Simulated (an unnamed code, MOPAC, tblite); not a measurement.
Ladder of methods for the band gap of wurtzite CdSe

Reference value: 1.73 eV (measured, temperature not stated, not corrected to a static lattice; as tabulated in Abedi et al. (2022), arXiv:2211.14644).

```json
[
 {"level (code)": "GFN1-xTB (tblite)", "value (eV)": "0.00", "cell (Å³/atom)": "29.72", "difference (eV)": "-1.73"},
 {"level (code)": "GFN2-xTB (tblite)", "value (eV)": "1.82", "cell (Å³/atom)": "31.35", "difference (eV)": "+0.09"},
 {"level (code)": "IPEA1-xTB (tblite)", "value (eV)": "1.15", "cell (Å³/atom)": "26.76", "difference (eV)": "-0.58"},
 {"level (code)": "PM7 semi-empirical Hartree-Fock (MOPAC) (MOPAC)", "value (eV)": "4.68", "cell (Å³/atom)": "31.04", "difference (eV)": "+2.95"},
 {"level (code)": "LDA+SOC (unnamed code)", "value (eV)": "0.27 (direct)", "cell (Å³/atom)": "28.19", "difference (eV)": "-1.46"},
 {"level (code)": "PBE+SOC (unnamed code)", "value (eV)": "0.55 (direct)", "cell (Å³/atom)": "28.19", "difference (eV)": "-1.18"},
 {"level (code)": "PBEsol+SOC (unnamed code)", "value (eV)": "0.42 (direct)", "cell (Å³/atom)": "28.19", "difference (eV)": "-1.31"},
 {"level (code)": "r²SCAN+SOC (unnamed code)", "value (eV)": "1.05 (direct)", "cell (Å³/atom)": "28.19", "difference (eV)": "-0.68"},
 {"level (code)": "HSE06+SOC (unnamed code)", "value (eV)": "1.47 (direct)", "cell (Å³/atom)": "28.19", "difference (eV)": "-0.26"}
]
```

Leaving aside GFN1-xTB, GFN2-xTB, IPEA1-xTB, PM7 semi-empirical Hartree-Fock (MOPAC), which can be fitted to such values or carry a doubt: The best agreement in this table is that of HSE06+SOC (-0.26 eV). LDA+SOC (-1.46 eV) misses by most. Of these only HSE06+SOC lands within 0.5 eV. All 5 levels lie below the reference.

Density-functional values are differences of (generalised) Kohn–Sham levels of a static lattice; semilocal ones lie below quasiparticle gaps as a rule. Measured values hold zero-point and thermal shifts unless a correction is named. Spin–orbit coupling is included only where a level's name says +SOC; with heavier elements it mostly lowers gaps and can invert bands. A gap of zero means that the bands touch or overlap; how far they overlap is not shown.  GFN1-xTB, GFN2-xTB, IPEA1-xTB, PM7 semi-empirical Hartree-Fock (MOPAC): the gap is read on the k mesh or supercell of the run alone and can be too large. GFN1-xTB, GFN2-xTB, PM7 semi-empirical Hartree-Fock (MOPAC): the method was fitted mainly to molecules. GFN1-xTB: this level closes the gap of the solid. IPEA1-xTB: this parameter set was refitted to ionisation energies, not structures. PM7 semi-empirical Hartree-Fock (MOPAC): gaps of these semi-empirical methods are Hartree–Fock-like level differences, and their formation enthalpies are fitted 298 K values. Values are at the measured cell (atoms relaxed with PBEsol); GFN1-xTB at the level's own relaxed cell; GFN2-xTB at the level's own relaxed cell; IPEA1-xTB at the level's own relaxed cell; PM7 semi-empirical Hartree-Fock (MOPAC) at the level's own relaxed cell. Cutoffs and k meshes differ between the levels. The unnamed code's density-functional and Hartree–Fock values are scalar-relativistic unless marked +SOC, with PAW data made under PBE.

Differences are worked out from the printed values.

The unnamed code is a program for electronic structure.
